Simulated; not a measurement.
# SiClO (quartet): one geometry, many settings at a displaced geometry (v2)

What do other methods and options give for SiClO (quartet) at this geometry, and how long do they take?

Program: an electronic-structure code, Gaussian basis. Level of theory: the settings change from run to run. These are calculated values, not measurements.

34 further runs of the same task are left out: 8 for a known fault of the program, 1 for a mislabelled method, 9 that didn't finish, 16 set aside as unsound or not needed.

**1. The system**

The geometry is a PBE0/def2-TZVP stationary point (not a proven minimum) with its atoms shifted at random (size 0.100 Å).

3 atoms, charge 0, spin multiplicity 4.

Atoms are counted from 1 here; the program's logs count them from 0.

Bond lengths: Cl1–Si3 2.242 Å, O2–Si3 1.943 Å. Angles: Cl1–Si3–O2 65.0°.

**2. MP2 on UHF/cc-pVDZ**

in.yaml

```yaml
crystal:
  periodic: [false, false, false]
  atoms:
    - {symbol: Cl, position_ang: [0.064328, -0.097846, 1.128424]}
    - {symbol: O, position_ang: [-0.100546, 1.289080, -0.652748]}
    - {symbol: Si, position_ang: [-0.023925, -0.610833, -1.052587]}
basis:
  gaussian: {orbitals: cc-pVDZ}
magnetization: {spin_polarized: true, initial_magnetization: 3}
hamiltonian: {pseudopotentials: {relativity: scalar}}
correlation: {method: mp2, electrons: outside_noble_gas}
accuracy: high
```

Run with:

```sh
dft run in.yaml --threads 1 --pin off --events-out ev --progress --plain --max-ram 2393MiB
```

The program printed:

```text
Functional definition: HF
  name "HF"
  cite "Fock, Z. Phys. 61, 126 (1930) doi:10.1007/BF01340294"
  parent pbe
  exchange = exact_x
  correlation = 0
1048 factors; integrals over basis functions are off by at most 3.9e-9 eV
mean field evaluation 1: about -22444.9946 eV, gradient 2.2e1 eV
mean field evaluation 2: about -22445.0556 eV, gradient 2.2e1 eV
mean field evaluation 4: about -22448.7054 eV, gradient 4.7e0 eV
mean field evaluation 8: about -22449.3429 eV, gradient 7.3e-1 eV
mean field evaluation 16: about -22449.3788 eV, gradient 6.1e-4 eV
mean field evaluation 32: about -22449.9730 eV, gradient 1.1e-1 eV
mean field evaluation 64: about -22447.9870 eV, gradient 6.2e0 eV
mean field evaluation 96: about -22449.3788 eV, gradient 5.3e-4 eV
mean field -22449.97349639 eV, -825.0213088536 hartree, gradient 2.5e-8 eV, S^2 3.804906; 6 other end points of the search recorded, 0 dependent functions left out
11 core orbitals not correlated: weight in the atoms' cores, before any rotation towards them, 1.000 or more for the frozen orbitals, at most 0.000 for the correlated occupied ones
reference -22449.97349639 eV, -825.0213088536 hartree; 10, 7 occupied and 29, 32 virtual orbitals, 1048 factors
second order -8.64510846 eV of doubles, -0.00000000 eV of singles
Total energy: -22458.61860485 eV, -825.3390107297 hartree
Relativity: scalar
```

It took 6 s on 1 thread of Arm Neoverse N1, shared host.

From the report: ⟨S²⟩ of the determinant 3.805 (pure quartet: 3.75).

**3. CCSD(T)/cc-pVDZ**

in.yaml, as its differences from that of step 2:

```diff
@@ -9,4 +9,4 @@
 magnetization: {spin_polarized: true, initial_magnetization: 3}
-hamiltonian: {pseudopotentials: {relativity: scalar}}
-correlation: {method: mp2, electrons: outside_noble_gas}
-accuracy: high
+hamiltonian: {xc: {name: r2SCAN}}
+correlation: {method: ccsd_t, electrons: outside_noble_gas}
+output: {forces: true}
```

Launched as before.

The program printed (excerpt; [...] marks lines left out):

```text
Functional definition: r2SCAN
  name "r2SCAN"
  cite "Furness, Kaplan, Ning, Perdew & Sun, J. Phys. Chem. Lett. 11, 8208 (2020) doi:10.1021/acs.jpclett.0c02405"
  cite "Furness, Kaplan, Ning, Perdew & Sun, J. Phys. Chem. Lett. 11, 9248 (2020) doi:10.1021/acs.jpclett.0c03077"
  parent r2scan
[...]
510 factors; integrals over basis functions are off by at most 9.6e-4 eV
[...]
mean field -22440.45713712 eV, -824.6715891010 hartree, gradient 1.3e-6 eV, S^2 3.771794; 9 other end points of the search recorded, 0 dependent functions left out
11 core orbitals not correlated: weight in the atoms' cores, before any rotation towards them, 1.000 or more for the frozen orbitals, at most 0.000 for the correlated occupied ones
reference -22398.96016961 eV, -823.1466036726 hartree; 10, 7 occupied and 29, 32 virtual orbitals, 510 factors
second order -10.05782649 eV of doubles, -0.57042865 eV of singles
cycle   1  -10.28330350 eV  change    1.8e-1 eV  update   1.4e-1
[...]
cycle  24  -10.85138068 eV  change   -1.9e-8 eV  update   5.1e-8
perturbative correction -0.38386336 eV, -0.0141067182 hartree
WARN: these amplitudes may be one of several solutions (largest doubles amplitude 0.07, level shift 0.48 eV)
[...]
Total energy: -22410.19541364 eV, -823.5594912752 hartree
Atom 0 at     0.064328    -0.097846     1.128424 Å, force     0.037966    -0.067208     0.656732 eV/Å
Atom 1 at    -0.100546     1.289080    -0.652748 Å, force    -0.044008     0.759630    -0.094609 eV/Å
Atom 2 at    -0.023925    -0.610833    -1.052587 Å, force     0.006042    -0.692423    -0.562123 eV/Å
Dipole moment:    -0.005980     0.028979    -0.085452 e Å
```

Wall time 77 s (1 thread of Arm Neoverse N1, shared host).

From the report: ⟨S²⟩ of the determinant 3.772 (pure quartet: 3.75); correlation -11.2352 eV; T1 0.021; largest double amplitude 0.07. The orbitals are Kohn-Sham ones, so correlation energy and T1 don't compare with those on Hartree-Fock orbitals. The report flags that the cluster equations may have other roots.

**4. CASSCF(5,6)/cc-pVDZ**

in.yaml

```yaml
crystal:
  periodic: [false, false, false]
  atoms:
    - {symbol: Cl, position_ang: [0.064328, -0.097846, 1.128424]}
    - {symbol: O, position_ang: [-0.100546, 1.289080, -0.652748]}
    - {symbol: Si, position_ang: [-0.023925, -0.610833, -1.052587]}
basis:
  gaussian: {orbitals: cc-pVDZ}
magnetization: {spin_polarized: false, initial_magnetization: 3}
correlation: {active_space: {window: {electrons: 5, orbitals: 6}}}
accuracy: high
output: {forces: true}
```

Launched as before.

The program printed (excerpt; [...] marks lines left out):

```text
Functional definition: HF
  name "HF"
  cite "Fock, Z. Phys. 61, 126 (1930) doi:10.1007/BF01340294"
  parent pbe
[...]
1047 factors; integrals over basis functions are off by at most 3.9e-9 eV
[...]
mean field -22399.62130018 eV, -823.1708997729 hartree, gradient 3.5e-8 eV, S^2 3.750000; 18 other end points of the search recorded, 0 dependent functions left out
reference -22399.62130018 eV, -823.1708997729 hartree; 21, 18 occupied and 29, 32 virtual orbitals, 1047 factors
state -22400.35945038 eV, -823.1980262923 hartree
[...]
Total energy: -22400.35945038 eV, -823.1980262923 hartree
Atom 0 at     0.064328    -0.097846     1.128424 Å, force     0.091653    -1.017850     0.748755 eV/Å
Atom 1 at    -0.100546     1.289080    -0.652748 Å, force    -0.182514     2.739654    -0.794049 eV/Å
Atom 2 at    -0.023925    -0.610833    -1.052587 Å, force     0.090860    -1.721804     0.045294 eV/Å
Dipole moment:    -0.032461     0.163619    -0.457709 e Å
```

It took 35 s on 1 thread of Arm Neoverse N1, shared host.

From the report: 90 determinants; active occupations 1.94, 1.00, 1.00, 1.00, 0.04, 0.03.

**5. BCCD(T) on ROHF/cc-pVDZ**

in.yaml, as its differences from that of step 4:

```diff
@@ -7,6 +7,5 @@
 basis:
-  gaussian: {orbitals: cc-pVDZ}
+  gaussian: {orbitals: cc-pVDZ, point_charges: [{charge: -1.00, position_ang: [2.874, -0.838, 0.938]}]}
 magnetization: {spin_polarized: false, initial_magnetization: 3}
-correlation: {active_space: {window: {electrons: 5, orbitals: 6}}}
-accuracy: high
+correlation: {method: bccd_t, electrons: outside_noble_gas}
 output: {forces: true}
```

The command is unchanged.

The program printed (excerpt; [...] marks lines left out):

```text
Functional definition: HF
  name "HF"
  cite "Fock, Z. Phys. 61, 126 (1930) doi:10.1007/BF01340294"
  parent pbe
[...]
510 factors; integrals over basis functions are off by at most 9.6e-4 eV
[...]
mean field -22399.59083388 eV, -823.1697801569 hartree, gradient 4.4e-6 eV, S^2 3.750000; 25 other end points of the search recorded, 0 dependent functions left out
[...]
determinant -22399.59083388 eV, -823.1697801569 hartree, with singles and doubles -22410.10526724 eV, -823.5561784560 hartree
determinant -22398.82906971 eV, -823.1417858401 hartree, with singles and doubles -22409.52694710 eV, -823.5349255829 hartree
determinant -22398.73663809 eV, -823.1383890407 hartree, with singles and doubles -22409.44695265 eV, -823.5319858412 hartree
determinant -22398.61908047 eV, -823.1340688780 hartree, with singles and doubles -22409.55640404 eV, -823.5360081054 hartree
[...]
11 core orbitals not correlated: weight in the atoms' cores, before any rotation towards them, 1.000 or more for the frozen orbitals, at most 0.000 for the correlated occupied ones
reference -22399.59083388 eV, -823.1697801569 hartree; 10, 7 occupied and 29, 32 virtual orbitals, 510 factors
second order -8.95522172 eV of doubles, -0.25499371 eV of singles
cycle   1  -10.44030179 eV  change    9.2e-2 eV  update   5.6e-2
[...]
cycle  29  -10.48792235 eV  change    1.4e-7 eV  update   2.6e-7
perturbative correction -0.39732025 eV, -0.0146012499 hartree
[...]
Total energy: -22410.47607647 eV, -823.5698054441 hartree
Atom 0 at     0.064328    -0.097846     1.128424 Å, force     0.269546    -0.001103     0.261833 eV/Å
Atom 1 at    -0.100546     1.289080    -0.652748 Å, force    -0.080178     0.277629     0.011123 eV/Å
Atom 2 at    -0.023925    -0.610833    -1.052587 Å, force     0.127977    -0.303927    -0.239092 eV/Å
Dipole moment:     0.295600    -0.091927     0.201911 e Å
```

Run time: 65 s. Hardware: 1 thread of Arm Neoverse N1, shared host.

From the report: correlation -10.8852 eV; largest double amplitude 0.08.

**6. All runs side by side**

Where basis and cores are those of an earlier RCCSDT(Q)/cc-pVDZ run (-22410.3663 eV), and the state is the same kind, the miss against it is given. † marks a result that the program doubts.

| level | correlated | functions | energy (eV) | from RCCSDT(Q) (meV) | time |
| --- | --- | --- | --- | --- | --- |
| MP2 on UHF/cc-pVDZ (relativity set) | outside noble gas | 50 | -22458.6186 |  | 6 s |
| CCSD(T)/cc-pVDZ (on r2SCAN orbitals) † | outside noble gas | 50 | -22410.1954 | 170.9 | 77 s |
| CASSCF(5,6)/cc-pVDZ |  | 50 | -22400.3595 | 10006.9 | 35 s |
| BCCD(T) on ROHF/cc-pVDZ (beside a point charge) | outside noble gas | 50 | -22410.4761 |  | 65 s |

**7. Summary of results**

| quantity | value |
| --- | --- |
| runs | 4 |
| quickest | MP2 on UHF/cc-pVDZ (relativity set), 6 s |
| slowest | CCSD(T)/cc-pVDZ (on r2SCAN orbitals) †, 77 s |

What this shows: Total energies in different bases, with other cores or another treatment of relativity can't be set against each other. CCSD(T)/cc-pVDZ (on r2SCAN orbitals) † took 13 times as long as MP2 on UHF/cc-pVDZ (relativity set); the jobs differ in more than the method. Hartree-Fock, CASSCF and CASCI lack dynamic correlation by design. Cores frozen from Kohn-Sham orbitals shift the total energy.
